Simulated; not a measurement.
# SiH2Cl (doublet): correlated methods under varied settings at distance Cl1–H2 along a hydrogen transfer = 1.518 Å

Aim: run SiH2Cl (doublet) at one geometry under a spread of methods and options, and see what each costs and gives.

Computed with an electronic-structure code, Gaussian basis. Level: the settings change from run to run.

9 further runs of the same task are left out: 8 that didn't finish, 1 set aside as unsound or not needed.

## 1. What is computed

The geometry derives from fragments relaxed apart (PBE0/def2-TZVP) and kept rigid, so it is no stationary point. A hydrogen atom is moved between rigid fragments.

4 atoms, charge 0, spin multiplicity 2.

Atoms are counted from 1 here; the program's logs count them from 0.

Bond lengths: Cl1–H2 1.518 Å, H2–Si3 1.620 Å, Si3–H4 1.532 Å. Angles: Cl1–H2–Si3 180.0°, H2–Si3–H4 105.0°.

## 2. BCCD on ROHF/cc-pVDZ

Contents of in.yaml:

```yaml
crystal:
  periodic: [false, false, false]
  atoms:
    - {symbol: Cl, position_ang: [-1.422099, 0.022748, 0.000000]}
    - {symbol: H, position_ang: [0.095901, 0.022748, 0.000000]}
    - {symbol: Si, position_ang: [1.715901, 0.022748, 0.000000]}
    - {symbol: H, position_ang: [2.112335, -1.456765, 0.000000]}
basis:
  gaussian: {orbitals: cc-pVDZ}
magnetization: {spin_polarized: false, initial_magnetization: 1}
correlation: {method: bccd, electrons: valence, diis_vectors: 1}
```

Started as:

```sh
$ dft run in.yaml --threads 1 --pin off --events-out ev --progress --plain --max-ram 2393MiB
```

What it wrote:

```text
Functional definition: HF
  name "HF"
  cite "Fock, Z. Phys. 61, 126 (1930) doi:10.1007/BF01340294"
  parent pbe
  exchange = exact_x
  correlation = 0
469 factors; integrals over basis functions are off by at most 1.5e-3 eV
mean field evaluation 1: about -20393.0266 eV, gradient 1.5e1 eV
mean field evaluation 2: about -20393.0278 eV, gradient 1.5e1 eV
mean field evaluation 4: about -20394.2308 eV, gradient 1.3e0 eV
mean field evaluation 8: about -20394.2561 eV, gradient 2.9e-2 eV
mean field evaluation 16: about -20394.2295 eV, gradient 1.3e0 eV
mean field evaluation 32: about -20394.2485 eV, gradient 3.0e-1 eV
mean field evaluation 64: about -20393.6704 eV, gradient 1.9e-2 eV
mean field evaluation 96: about -20391.4430 eV, gradient 1.0e-3 eV
mean field evaluation 128: about -20391.5011 eV, gradient 9.6e-4 eV
mean field evaluation 160: about -20391.4430 eV, gradient 1.8e-1 eV
mean field evaluation 192: about -20391.4081 eV, gradient 5.4e0 eV
mean field evaluation 224: about -20391.4430 eV, gradient 1.8e-2 eV
mean field evaluation 256: about -20391.0835 eV, gradient 4.4e-2 eV
mean field -20394.25615867 eV, -749.4750901077 hartree, gradient 1.3e-6 eV, S^2 0.750000; 11 other end points of the search recorded, 0 dependent functions left out
mean field evaluation 288: about -20394.5091 eV, gradient 2.2e-4 eV
mean field evaluation 320: about -20394.5085 eV, gradient 5.0e-2 eV
determinant -20394.25615867 eV, -749.4750901077 hartree, with singles and doubles -20401.58062452 eV, -749.7442592630 hartree
determinant -20393.67036422 eV, -749.4535625587 hartree, with singles and doubles -20401.13735186 eV, -749.7279692933 hartree
determinant -20391.50108208 eV, -749.3738429105 hartree, with singles and doubles -20398.60027016 eV, -749.6347332607 hartree
determinant -20391.44297169 eV, -749.3717073932 hartree, with singles and doubles -20398.52478967 eV, -749.6319594038 hartree
determinant -20391.08349210 eV, -749.3584967617 hartree, with singles and doubles -20398.57731522 eV, -749.6338896821 hartree
determinant -20394.25615867 eV, -749.4750901077 hartree, with singles and doubles -20401.58075993 eV, -749.7442642393 hartree
determinant -20393.67036422 eV, -749.4535625587 hartree, with singles and doubles -20401.13851375 eV, -749.7280119919 hartree
10 core orbitals not correlated: weight in the atoms' cores, before any rotation towards them, 1.000 or more for the frozen orbitals, at most 0.000 for the correlated occupied ones
reference -20394.25615867 eV, -749.4750901077 hartree; 7, 6 occupied and 29, 30 virtual orbitals, 469 factors
second order -6.23553348 eV of doubles, -0.10845418 eV of singles
cycle   1  -7.32766848 eV  change   -3.1e-3 eV  update   6.4e-3
cycle   2  -7.32568078 eV  change    2.0e-3 eV  update   2.1e-3
cycle   3  -7.32496397 eV  change    7.2e-4 eV  update   1.2e-3
cycle   4  -7.32429122 eV  change    6.7e-4 eV  update   6.6e-4
cycle   5  -7.32419477 eV  change    9.6e-5 eV  update   3.9e-4
cycle   6  -7.32409234 eV  change    1.0e-4 eV  update   2.2e-4
cycle   7  -7.32410532 eV  change   -1.3e-5 eV  update   1.6e-4
cycle   8  -7.32407215 eV  change    3.3e-5 eV  update   1.1e-4
cycle   9  -7.32408780 eV  change   -1.6e-5 eV  update   8.1e-5
cycle  10  -7.32407392 eV  change    1.4e-5 eV  update   5.2e-5
cycle  11  -7.32408368 eV  change   -9.8e-6 eV  update   3.9e-5
cycle  12  -7.32408272 eV  change    9.6e-7 eV  update   3.0e-5
cycle  13  -7.32409109 eV  change   -8.4e-6 eV  update   2.4e-5
cycle  14  -7.32408861 eV  change    2.5e-6 eV  update   1.6e-5
Total energy: -20401.58024727 eV, -749.7442453995 hartree
```

It took 6.5 s on 1 thread of Arm Neoverse V1, shared host.

From the report: correlation -7.3241 eV; largest double amplitude 0.07.

## 3. CASSCF(1,6)/cc-pVDZ

Changes to in.yaml since step 2:

```diff
@@ -10,2 +10,2 @@
 magnetization: {spin_polarized: false, initial_magnetization: 1}
-correlation: {method: bccd, electrons: valence, diis_vectors: 1}
+correlation: {active_space: {window: {electrons: 1, orbitals: 6}}}
```

Launched as before.

What it wrote:

```text
Functional definition: HF
  name "HF"
  cite "Fock, Z. Phys. 61, 126 (1930) doi:10.1007/BF01340294"
  parent pbe
  exchange = exact_x
  correlation = 0
469 factors; integrals over basis functions are off by at most 1.5e-3 eV
mean field evaluation 1: about -20393.0266 eV, gradient 1.5e1 eV
mean field evaluation 2: about -20393.0278 eV, gradient 1.5e1 eV
mean field evaluation 4: about -20394.2308 eV, gradient 1.3e0 eV
mean field evaluation 8: about -20394.2561 eV, gradient 2.9e-2 eV
mean field evaluation 16: about -20393.6708 eV, gradient 7.1e-3 eV
mean field evaluation 32: about -20394.2517 eV, gradient 7.4e-1 eV
mean field -20394.25615867 eV, -749.4750901077 hartree, gradient 1.3e-6 eV, S^2 0.750000; 8 other end points of the search recorded, 0 dependent functions left out
reference -20394.25615867 eV, -749.4750901077 hartree; 17, 16 occupied and 29, 30 virtual orbitals, 469 factors
state -20394.25615867 eV, -749.4750901077 hartree
Total energy: -20394.25615867 eV, -749.4750901077 hartree
```

It took 1.7 s on 1 thread of Arm Neoverse V1, shared host.

From the report: 6 determinants; active occupations 1.00, 0.00, 0.00, 0.00, 0.00, 0.00. 

## 4. NEVPT2(7,5)/STO-3G

Changes to in.yaml since step 3:

```diff
@@ -8,4 +8,6 @@
 basis:
-  gaussian: {orbitals: cc-pVDZ}
+  gaussian: {orbitals: STO-3G}
 magnetization: {spin_polarized: false, initial_magnetization: 1}
-correlation: {active_space: {window: {electrons: 1, orbitals: 6}}}
+correlation: {method: sc_nevpt2, electrons: valence, active_space: {window: {electrons: 7, orbitals: 5}}}
+accuracy: high
+scf: {lower_state_search: off}
```

The command is unchanged.

What it wrote:

```text
Functional definition: HF
  name "HF"
  cite "Fock, Z. Phys. 61, 126 (1930) doi:10.1007/BF01340294"
  parent pbe
  exchange = exact_x
  correlation = 0
these checks for a lower state are left out or cut short: stability, starts, cluster_reference, orbital_swaps, neighbouring_geometries, increment
319 factors; integrals over basis functions are off by at most 2.4e-8 eV
mean field evaluation 1: about -20167.4330 eV, gradient 1.2e1 eV
mean field evaluation 2: about -20167.4800 eV, gradient 1.2e1 eV
mean field evaluation 4: about -20169.0719 eV, gradient 7.3e-1 eV
mean field evaluation 8: about -20169.0779 eV, gradient 7.1e-4 eV
mean field -20169.07791690 eV, -741.1999423541 hartree, gradient 2.0e-8 eV, S^2 0.750000; 0 other end points of the search recorded, 0 dependent functions left out
reference -20169.07791690 eV, -741.1999423541 hartree; 17, 16 occupied and 3, 4 virtual orbitals, 319 factors
state -20169.74958932 eV, -741.2246258604 hartree
state -20169.74958932 eV, -741.2246258604 hartree; corrected -20170.28725569 eV, -741.2443847350 hartree
Total energy: -20170.28725569 eV, -741.2443847350 hartree
Checks for a lower state left out: stability, starts, cluster_reference, orbital_swaps, neighbouring_geometries, increment
```

It took 0.51 s on 1 thread of Arm Neoverse V1, shared host.

From the report: 50 determinants; active occupations 2.00, 1.99, 1.97, 1.00, 0.03.

## 5. CCSD/cc-pVDZ

Changes to in.yaml since step 4:

```diff
@@ -8,6 +8,5 @@
 basis:
-  gaussian: {orbitals: STO-3G}
+  gaussian: {orbitals: cc-pVDZ}
 magnetization: {spin_polarized: false, initial_magnetization: 1}
-correlation: {method: sc_nevpt2, electrons: valence, active_space: {window: {electrons: 7, orbitals: 5}}}
-accuracy: high
-scf: {lower_state_search: off}
+hamiltonian: {xc: {name: PBE}}
+correlation: {method: ccsd, electrons: all}
```

Same command.

What it wrote:

```text
Functional definition: PBE
  name "PBE"
  cite "Perdew, Burke & Ernzerhof, Phys. Rev. Lett. 77, 3865 (1996) doi:10.1103/PhysRevLett.77.3865"
  parent pbe
  parameter kappa = 0.804
  parameter beta = 0.06672455060314922
  exchange = pbe_x(kappa = kappa, mu = beta*pi^2/3)
  correlation = pbe_c(beta = beta)
469 factors; integrals over basis functions are off by at most 1.5e-3 eV
mean field evaluation 1: about -20419.1963 eV, gradient 1.7e1 eV
mean field evaluation 2: about -20419.1938 eV, gradient 1.7e1 eV
mean field evaluation 4: about -20420.1644 eV, gradient 7.6e0 eV
mean field evaluation 8: about -20420.4923 eV, gradient 2.1e-1 eV
mean field evaluation 16: about -20420.4925 eV, gradient 2.3e-5 eV
mean field evaluation 32: about -20420.0716 eV, gradient 1.7e-5 eV
mean field evaluation 64: about -20420.1205 eV, gradient 7.7e-1 eV
mean field evaluation 96: about -20420.4763 eV, gradient 9.4e-1 eV
mean field evaluation 128: about -20419.8078 eV, gradient 6.7e0 eV
mean field evaluation 160: about -20386.7112 eV, gradient 5.1e1 eV
mean field -20420.49249485 eV, -750.4392576788 hartree, gradient 2.8e-6 eV, S^2 0.750000; 10 other end points of the search recorded, 0 dependent functions left out
mean field evaluation 192: about -20394.4926 eV, gradient 2.1e-4 eV
mean field evaluation 224: about -20394.5091 eV, gradient 3.3e-3 eV
reference -20393.74233930 eV, -749.4562075941 hartree; 17, 16 occupied and 29, 30 virtual orbitals, 469 factors
second order -6.91345425 eV of doubles, -0.51760334 eV of singles
cycle   1  -7.79002118 eV  change   -3.6e-1 eV  update   8.7e-2
cycle   2  -7.98047317 eV  change   -1.9e-1 eV  update   4.9e-2
cycle   3  -8.10760352 eV  change   -1.3e-1 eV  update   1.9e-2
cycle   4  -8.11709324 eV  change   -9.5e-3 eV  update   9.9e-3
cycle   5  -8.12104660 eV  change   -4.0e-3 eV  update   5.2e-3
cycle   6  -8.12385982 eV  change   -2.8e-3 eV  update   2.6e-3
cycle   7  -8.12368598 eV  change    1.7e-4 eV  update   1.1e-3
cycle   8  -8.12412543 eV  change   -4.4e-4 eV  update   5.0e-4
cycle   9  -8.12425925 eV  change   -1.3e-4 eV  update   2.2e-4
cycle  10  -8.12412706 eV  change    1.3e-4 eV  update   1.2e-4
cycle  11  -8.12415914 eV  change   -3.2e-5 eV  update   5.9e-5
cycle  12  -8.12415226 eV  change    6.9e-6 eV  update   2.3e-5
Total energy: -20401.86649155 eV, -749.7547646828 hartree
```

It took 14 s on 1 thread of Arm Neoverse V1, shared host.

From the report: correlation -8.1242 eV; T1 0.020; largest double amplitude 0.07. The orbitals are Kohn-Sham ones, so correlation energy and T1 don't compare with those on Hartree-Fock orbitals.

## 6. CCSD/cc-pVDZ

Changes to in.yaml since step 5:

```diff
@@ -10,3 +10,3 @@
 magnetization: {spin_polarized: false, initial_magnetization: 1}
-hamiltonian: {xc: {name: PBE}}
+hamiltonian: {xc: {name: r2SCAN}}
 correlation: {method: ccsd, electrons: all}
```

Same command.

What it wrote:

```text
Functional definition: r2SCAN
  name "r2SCAN"
  cite "Furness, Kaplan, Ning, Perdew & Sun, J. Phys. Chem. Lett. 11, 8208 (2020) doi:10.1021/acs.jpclett.0c02405"
  cite "Furness, Kaplan, Ning, Perdew & Sun, J. Phys. Chem. Lett. 11, 9248 (2020) doi:10.1021/acs.jpclett.0c03077"
  parent r2scan
  parameter k0 = 0.174
  parameter k1 = 0.065
  parameter a1 = 4.9479
  exchange = r2scan_x(k0 = k0, k1 = k1, a1 = a1)
  correlation = r2scan_c
469 factors; integrals over basis functions are off by at most 1.5e-3 eV
mean field evaluation 1: about -20426.9550 eV, gradient 1.5e1 eV
mean field evaluation 2: about -20426.9519 eV, gradient 1.5e1 eV
mean field evaluation 4: about -20427.8929 eV, gradient 4.5e0 eV
mean field evaluation 8: about -20428.0179 eV, gradient 1.7e-1 eV
mean field evaluation 16: about -20428.0181 eV, gradient 2.2e-5 eV
mean field evaluation 32: about -20427.8483 eV, gradient 1.4e0 eV
mean field evaluation 64: about -20423.8104 eV, gradient 1.2e1 eV
mean field -20428.01809207 eV, -750.7158182758 hartree, gradient 3.8e-6 eV, S^2 0.750000; 6 other end points of the search recorded, 0 dependent functions left out
mean field evaluation 96: about -20394.2176 eV, gradient 5.2e0 eV
mean field evaluation 128: about -20390.4619 eV, gradient 6.5e0 eV
mean field evaluation 160: about -20394.5091 eV, gradient 9.4e-5 eV
reference -20393.93000059 eV, -749.4631040195 hartree; 17, 16 occupied and 29, 30 virtual orbitals, 469 factors
second order -6.83753200 eV of doubles, -0.36167118 eV of singles
cycle   1  -7.62666589 eV  change   -4.3e-1 eV  update   8.1e-2
cycle   2  -7.81308561 eV  change   -1.9e-1 eV  update   4.1e-2
cycle   3  -7.92753251 eV  change   -1.1e-1 eV  update   1.8e-2
cycle   4  -7.93428747 eV  change   -6.8e-3 eV  update   8.8e-3
cycle   5  -7.93703070 eV  change   -2.7e-3 eV  update   4.8e-3
cycle   6  -7.93951693 eV  change   -2.5e-3 eV  update   2.5e-3
cycle   7  -7.93939253 eV  change    1.2e-4 eV  update   1.0e-3
cycle   8  -7.93979264 eV  change   -4.0e-4 eV  update   4.5e-4
cycle   9  -7.93993881 eV  change   -1.5e-4 eV  update   1.8e-4
cycle  10  -7.93983729 eV  change    1.0e-4 eV  update   1.0e-4
cycle  11  -7.93986100 eV  change   -2.4e-5 eV  update   5.4e-5
cycle  12  -7.93985886 eV  change    2.1e-6 eV  update   2.2e-5
Total energy: -20401.86985945 eV, -749.7548884508 hartree
```

Wall time 16 s (1 thread of Arm Neoverse V1, shared host).

From the report: correlation -7.9399 eV; T1 0.017; largest double amplitude 0.07. The orbitals are Kohn-Sham ones, so correlation energy and T1 don't compare with those on Hartree-Fock orbitals.

## 7. NEVPT2(5,5)/cc-pVDZ

Changes to in.yaml since step 6:

```diff
@@ -10,3 +10,4 @@
 magnetization: {spin_polarized: false, initial_magnetization: 1}
-hamiltonian: {xc: {name: r2SCAN}}
-correlation: {method: ccsd, electrons: all}
+hamiltonian: {pseudopotentials: {relativity: none}}
+correlation: {method: sc_nevpt2, electrons: outside_noble_gas, active_space: {window: {electrons: 5, orbitals: 5}}}
+accuracy: high
```

Launched as before.

What it wrote:

```text
Functional definition: HF
  name "HF"
  cite "Fock, Z. Phys. 61, 126 (1930) doi:10.1007/BF01340294"
  parent pbe
  exchange = exact_x
  correlation = 0
941 factors; integrals over basis functions are off by at most 3.5e-9 eV
mean field evaluation 1: about -20393.0242 eV, gradient 1.5e1 eV
mean field evaluation 2: about -20393.0255 eV, gradient 1.5e1 eV
mean field evaluation 4: about -20394.2310 eV, gradient 1.3e0 eV
mean field evaluation 8: about -20394.2562 eV, gradient 2.9e-2 eV
mean field evaluation 16: about -20393.1278 eV, gradient 8.8e0 eV
mean field evaluation 32: about -20393.9376 eV, gradient 1.1e0 eV
mean field -20394.25618729 eV, -749.4750911596 hartree, gradient 2.6e-8 eV, S^2 0.750000; 6 other end points of the search recorded, 0 dependent functions left out
reference -20394.25618729 eV, -749.4750911596 hartree; 17, 16 occupied and 29, 30 virtual orbitals, 941 factors
state -20395.28613069 eV, -749.5129408814 hartree
state -20395.28613069 eV, -749.5129408814 hartree; corrected -20400.72128521 eV, -749.7126791261 hartree
state -20395.12480465 eV, -749.5070122587 hartree
state -20395.12480465 eV, -749.5070122587 hartree; corrected -20400.59813946 eV, -749.7081536031 hartree
state -20395.28613069 eV, -749.5129408814 hartree; corrected -20400.72128521 eV, -749.7126791261 hartree
2 active orbitals were swapped for others, from the solution at -20395.12478470 eV, -749.5070115255 hartree to that at -20395.28607397 eV, -749.5129387969 hartree; typed "places" are swapped only where nearly empty or full, and so, without "given_window_search", are "orbital_numbers", "shells" and a window whose orbitals a file names under [Active]
Total energy: -20400.72128521 eV, -749.7126791261 hartree
```

It took 6 s on 1 thread of Arm Neoverse V1, shared host.

From the report: 48 determinants; active occupations 1.98, 1.93, 1.00, 0.07, 0.03.

## 8. CCSDTQ on ROHF/STO-3G

Contents of in.yaml:

```yaml
crystal:
  periodic: [false, false, false]
  atoms:
    - {symbol: Cl, position_ang: [-1.422099, 0.022748, 0.000000]}
    - {symbol: H, position_ang: [0.095901, 0.022748, 0.000000]}
    - {symbol: Si, position_ang: [1.715901, 0.022748, 0.000000]}
    - {symbol: H, position_ang: [2.112335, -1.456765, 0.000000]}
basis:
  gaussian: {orbitals: STO-3G}
magnetization: {spin_polarized: false, initial_magnetization: 1}
correlation: {method: ccsdtq, electrons: outside_noble_gas}
scf: {lower_state_search: full}
```

The command is unchanged.

What it wrote:

```text
Functional definition: HF
  name "HF"
  cite "Fock, Z. Phys. 61, 126 (1930) doi:10.1007/BF01340294"
  parent pbe
  exchange = exact_x
  correlation = 0
315 factors; integrals over basis functions are off by at most 4.0e-8 eV
mean field evaluation 1: about -20167.4434 eV, gradient 1.2e1 eV
mean field evaluation 2: about -20167.4757 eV, gradient 1.2e1 eV
mean field evaluation 4: about -20169.0714 eV, gradient 7.3e-1 eV
mean field evaluation 8: about -20169.0779 eV, gradient 7.5e-5 eV
mean field evaluation 16: about -20169.0515 eV, gradient 2.9e-2 eV
mean field evaluation 32: about -20169.0663 eV, gradient 7.8e-1 eV
mean field evaluation 64: about -20169.0779 eV, gradient 8.9e-7 eV
mean field evaluation 96: about -20169.0515 eV, gradient 3.4e-2 eV
mean field evaluation 128: about -20165.4020 eV, gradient 3.8e-1 eV
mean field evaluation 160: about -20165.2850 eV, gradient 4.0e0 eV
mean field evaluation 192: about -20165.2056 eV, gradient 1.8e-3 eV
mean field evaluation 224: about -20150.9050 eV, gradient 1.1e1 eV
mean field evaluation 256: about -20167.9491 eV, gradient 9.0e-2 eV
mean field -20169.07791689 eV, -741.1999423538 hartree, gradient 9.9e-7 eV, S^2 0.750000; 11 other end points of the search recorded, 0 dependent functions left out
mean field evaluation 288: about -20162.4485 eV, gradient 7.2e0 eV
determinant -20169.07791689 eV, -741.1999423538 hartree, with singles and doubles -20170.71407454 eV, -741.2600700384 hartree
determinant -20167.96847674 eV, -741.1591711802 hartree, with singles and doubles -20169.92605365 eV, -741.2311108046 hartree
10 core orbitals not correlated: weight in the atoms' cores, before any rotation towards them, 1.000 or more for the frozen orbitals, at most 0.000 for the correlated occupied ones
reference -20169.07791689 eV, -741.1999423538 hartree; 7, 6 occupied and 3, 4 virtual orbitals, 315 factors
second order -1.01760187 eV of doubles, -0.06754845 eV of singles
cycle   1  -1.41229036 eV  change   -3.2e-1 eV  update   6.0e-2
cycle   2  -1.63616169 eV  change   -2.2e-1 eV  update   2.9e-2
cycle   3  -1.64680172 eV  change   -1.1e-2 eV  update   8.9e-3
cycle   4  -1.64832536 eV  change   -1.5e-3 eV  update   5.3e-3
cycle   5  -1.64916623 eV  change   -8.4e-4 eV  update   3.1e-3
cycle   6  -1.64977117 eV  change   -6.0e-4 eV  update   1.8e-3
cycle   7  -1.64963550 eV  change    1.4e-4 eV  update   6.6e-4
cycle   8  -1.64960959 eV  change    2.6e-5 eV  update   3.9e-4
cycle   9  -1.64967925 eV  change   -7.0e-5 eV  update   2.8e-4
cycle  10  -1.64970142 eV  change   -2.2e-5 eV  update   1.8e-4
cycle  11  -1.64970326 eV  change   -1.8e-6 eV  update   1.0e-4
cycle  12  -1.64970659 eV  change   -3.3e-6 eV  update   8.1e-5
cycle  13  -1.64969824 eV  change    8.3e-6 eV  update   7.6e-5
cycle  14  -1.64969847 eV  change   -2.3e-7 eV  update   8.0e-5
cycle  15  -1.64970055 eV  change   -2.1e-6 eV  update   6.1e-5
cycle  16  -1.64970264 eV  change   -2.1e-6 eV  update   3.6e-5
cycle  17  -1.64970448 eV  change   -1.8e-6 eV  update   5.1e-6
cycle  18  -1.64970496 eV  change   -4.7e-7 eV  update   1.6e-5
cycle  19  -1.64970483 eV  change    1.3e-7 eV  update   7.5e-6
cycle  20  -1.64970453 eV  change    3.0e-7 eV  update   1.5e-6
Total energy: -20170.72762142 eV, -741.2605678771 hartree
```

It took 33 s on 1 thread of Arm Neoverse V1, shared host; peak memory 0.39 GiB.

From the report: correlation -1.6497 eV; T1 0.018; largest double amplitude 0.08.

(Continued in part 2 of 2.)
